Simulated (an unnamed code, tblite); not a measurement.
# Rutile MgF2, band gap

Reference value: 12.4 eV (measured, temperature not stated, no zero-point or thermal correction; as tabulated in Aguado et al. (1999), arXiv:cond-mat/9901145).

```json
[
 {"level (code)": "GFN1-xTB (tblite)", "value (eV)": "1.13", "cell (Å³/atom)": "10.62", "difference (eV)": "-11.27"},
 {"level (code)": "LDA (unnamed code)", "value (eV)": "6.80 (direct)", "cell (Å³/atom)": "10.86", "difference (eV)": "-5.60"},
 {"level (code)": "PBE (unnamed code)", "value (eV)": "7.15 (direct)", "cell (Å³/atom)": "10.86", "difference (eV)": "-5.25"},
 {"level (code)": "PBE-D4 (unnamed code)", "value (eV)": "6.95", "cell (Å³/atom)": "11.18", "difference (eV)": "-5.45"},
 {"level (code)": "rVV10 (unnamed code)", "value (eV)": "6.68", "cell (Å³/atom)": "11.16", "difference (eV)": "-5.72"},
 {"level (code)": "r²SCAN (unnamed code)", "value (eV)": "8.06 (direct)", "cell (Å³/atom)": "10.86", "difference (eV)": "-4.34"},
 {"level (code)": "HSE06 (unnamed code)", "value (eV)": "9.46 (direct)", "cell (Å³/atom)": "10.86", "difference (eV)": "-2.94"},
 {"level (code)": "Hartree–Fock (unnamed code)", "value (eV)": "19.84 (direct)", "cell (Å³/atom)": "10.86", "difference (eV)": "+7.44"},
 {"level (code)": "G0W0@PBE (unnamed code)", "value (eV)": "11.99 ± 0.01 (direct)", "cell (Å³/atom)": "10.86", "difference (eV)": "-0.41"}
]
```

Leaving aside GFN1-xTB, which was fitted mainly to molecules and misses by far the most here (-11.27 eV): Of the other levels G0W0@PBE (-0.41 eV) comes nearest. Hartree–Fock (+7.44 eV) lies farthest from it.

Semilocal Kohn–Sham gaps run low as a rule, and all computed values are for a static lattice, while measured ones hold electron–phonon shifts unless said otherwise.  A ± on a computed value is a rough bar: the spread of its extrapolation, a floor set from checks against published values, or a statistical error. GFN1-xTB, PBE-D4, rVV10: the gap is read on the k mesh or supercell of the run alone and can be too large. GFN1-xTB: the method was fitted mainly to molecules. Values are at the measured cell (atoms relaxed with PBEsol); GFN1-xTB at the level's own relaxed cell; PBE-D4 at the level's own equilibrium cell; rVV10 at the level's own relaxed cell. Cutoffs and k meshes differ between the levels. The unnamed code's density-functional and Hartree–Fock values are scalar-relativistic unless marked +SOC, with PAW data made under PBE.

Differences are worked out from the printed values.

The unnamed code is a quantum-chemistry and plane-wave program.
